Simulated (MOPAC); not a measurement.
Input file for MOPAC: PM3 on ClF, 2S+1 = 1, a point of a bond scan (R = 1.773 Å).

```
PM3 1SCF PRECISE CHARGE=0 THREADS=1
ClF

F      0.00000000 1     0.00000000 1     0.00000000 1
Cl     0.00000000 1     0.00000000 1     1.77339700 1
```

Output:

```
*******************************************************************************
 **                                                                           **
 **                              MOPAC v23.2.5                                **
 **                                                                           **
 *******************************************************************************
 ** MOPAC's Digital Object Identifier: https://doi.org/10.5281/zenodo.6511958 **
 **                                                                           **
 ** Please cite the open-source release paper for use of this MOPAC version:  **
 ** J. E. Moussa and J. J. P. Stewart (2026)                                  **
 ** MOPAC: An open-source semiempirical molecular orbital program             **
 ** J. Open Source Softw., 11(119), 8025, https://doi.org/10.21105/joss.08025 **
 *******************************************************************************

                              PM3 CALCULATION RESULTS

 *******************************************************************************
 *  PM3        - The PM3 Hamiltonian to be used
 *
 *
 *
 *                 CHARGE ON SYSTEM = 0
 *
 *
 *
 *  PRECISE    - TIGHTER CRITERIA TO BE USED
 *  1SCF       - DO 1 SCF AND THEN STOP
 *  THREADS=1  - MULTI-THREADING NOT USED
 *  T=         - A TIME OF 172800.0 SECONDS REQUESTED
 *  DUMP=N     - RESTART FILE WRITTEN EVERY 7200.0 SECONDS REQUESTED
 *******************************************************************************
PM3 1SCF PRECISE CHARGE=0 THREADS=1
 ClF

   ATOM   CHEMICAL          X               Y               Z
  NUMBER   SYMBOL      (ANGSTROMS)     (ANGSTROMS)     (ANGSTROMS)

     1       F          0.00000000  *   0.00000000  *   0.00000000  *
     2      Cl          0.00000000  *   0.00000000  *   1.77339700  *



          CARTESIAN COORDINATES

    NO.       ATOM           X           Y           Z

     1         F          0.0000      0.0000      0.0000
     2        Cl          0.0000      0.0000      1.7734

  F: (PM3): J. J. P. STEWART, J. COMP. CHEM. 10, 209 (1989).
 Cl: (PM3): J. J. P. STEWART, J. COMP. CHEM. 10, 209 (1989).

           Empirical Formula: F Cl  =     2 atoms



      MOLECULAR POINT GROUP   :   C*v


      RHF CALCULATION, NO. OF DOUBLY OCCUPIED LEVELS = 7


 -------------------------------------------------------------------------------
 PM3 1SCF PRECISE CHARGE=0 THREADS=1
 ClF



     1SCF WAS SPECIFIED, SO BFGS WAS NOT USED
     SCF FIELD WAS ACHIEVED


                              PM3 CALCULATION
                                                       MOPAC v23.2.5 Linux




          FINAL HEAT OF FORMATION =        -12.59618 KCAL/MOL =     -52.70241 KJ/MOL


          COSMO AREA              =         66.34 SQUARE ANGSTROMS
          COSMO VOLUME            =         48.24 CUBIC ANGSTROMS

          IONIZATION POTENTIAL    =         11.347829 EV
          HOMO LUMO ENERGIES (EV) =        -11.348 -0.957
          NO. OF FILLED LEVELS    =          7
          MOLECULAR WEIGHT        =         54.4514         POINT GROUP:  C*v

          MOLECULAR DIMENSIONS (Angstroms)

            Atom       Atom       Distance
           Cl     2    F     1     1.77340
           Cl     2    F     1     0.00000
            F     1   Cl     2     0.00000


          SCF CALCULATIONS        =          1





   ATOM   CHEMICAL          X               Y               Z
  NUMBER   SYMBOL      (ANGSTROMS)     (ANGSTROMS)     (ANGSTROMS)

     1       F          0.00000000  *   0.00000000  *   0.00000000  *
     2      Cl          0.00000000  *   0.00000000  *   1.77339700  *

                             CARTESIAN COORDINATES

   1    F        0.000000000     0.000000000     0.000000000
   2   Cl        0.000000000     0.000000000     1.773397000


           Empirical Formula: F Cl  =     2 atoms



      MOLECULAR POINT GROUP   :   C*v


                  EIGENVALUES
 -54.02415 -20.37411 -15.96502 -15.96502 -15.95253 -11.34783 -11.34783  -0.95717


              NET ATOMIC CHARGES AND DIPOLE CONTRIBUTIONS

  ATOM NO.   TYPE          CHARGE      No. of ELECS.   s-Pop       p-Pop
    1          F          -0.222212        7.2222     1.93332     5.28889
    2         Cl           0.222212        6.7778     1.99403     4.78375
 DIPOLE           X         Y         Z       TOTAL
 POINT-CHG.     0.000     0.000     1.893     1.893
 HYBRID         0.000    -0.000    -0.051     0.051
 SUM            0.000    -0.000     1.841     1.841


          ATOMIC ORBITAL ELECTRON POPULATIONS

     Atom    s        px        py        pz
    1  F   1.93332   2.00000   2.00000   1.28889
    2 Cl   1.99403   2.00000   2.00000   0.78375

 **********************
 *                    *
 * JOB ENDED NORMALLY *
 *                    *
 **********************




 == MOPAC DONE ==
```

The run finished.

Cost: about 0.04 core-seconds (a rough figure).
